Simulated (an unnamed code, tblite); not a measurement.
**Zinc-blende ZnTe, band gap**

Reference value: 2.43 eV (measured, zero-point renormalisation of 40 meV (experimental, the table's column) added back here, direct; inputs from Miglio et al. (2020), arXiv:2011.12765).

| level (code) | value (eV) | cell (Å³/atom) | error (eV) |
|---|---|---|---|
| GFN1-xTB (tblite) | 0.69 | 30.23 | -1.74 |
| GFN2-xTB (tblite) | 1.43 | 31.87 | -1.00 |
| LDA+SOC (unnamed code) | 0.76 (direct) | 28.22 | -1.67 |
| PBE+SOC (unnamed code) | 1.00 (direct) | 28.22 | -1.43 |
| PBEsol+SOC (unnamed code) | 0.91 (direct) | 28.22 | -1.52 |
| r²SCAN+SOC (unnamed code) | 1.58 (direct) | 28.22 | -0.85 |
| HSE06+SOC (unnamed code) | 1.99 (direct) | 28.22 | -0.44 |

Leaving aside GFN1-xTB (doubt noted below), GFN2-xTB (doubt noted below): Of the ranked levels HSE06+SOC (-0.44 eV) comes nearest. Among them LDA+SOC (-1.67 eV) misses by most. No ranked level lands within 0.3 eV. All 5 levels lie below the reference.

Density-functional gaps are differences of (generalised) Kohn–Sham levels of a static lattice; semilocal ones lie below quasiparticle gaps as a rule. Measured gaps hold zero-point and thermal shifts unless a correction is named. Spin–orbit coupling is included only where a level's name says +SOC; with heavier elements it mostly lowers gaps and can invert bands.  GFN1-xTB, GFN2-xTB: the gap is read on the k mesh or supercell of the run alone and can be too large. GFN1-xTB, GFN2-xTB: the method was fitted mainly to molecules. Values are at the measured cell; GFN1-xTB at the level's own equilibrium cell; GFN2-xTB at the level's own equilibrium cell. Cutoffs and k meshes differ between the levels. The unnamed code's density-functional and Hartree–Fock values are scalar-relativistic unless marked +SOC, with PAW data made under PBE.

Differences are worked out from the printed values.

The unnamed code is a program for electronic structure.
